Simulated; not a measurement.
According to PBE (plane waves, PAW), MgSiN2 in the orthorhombic phase (Pna2_1; Mg on 4a, Si on 4a, N on 4a, N on 4a) relaxes to a = 5.312 Å, b = 6.500 Å, c = 5.030 Å. Mg has 4 nearest neighbours from 2.08 Å (tetrahedral); Si has 4 nearest neighbours from 1.75 Å (tetrahedral). Its formation energy from the elements is -1.14 eV/atom, with no fitted shifts.

The Kohn–Sham gap is 3.97 eV (indirect).

Measured, for comparison: gap (eV) 5.60 [soft X-ray absorption and emission; room temperature; as given in Dangqi Fang, Journal of Applied Physics (2021), arXiv:2108.07545] against 3.97. The calculation is for a static lattice.

The cell was relaxed with PBE under the symmetry of its start. The references are the lowest solids computed at this level, not always the standard phases (solids in place of the gases).

Potentials: the earlier of the program's two PAW sets.
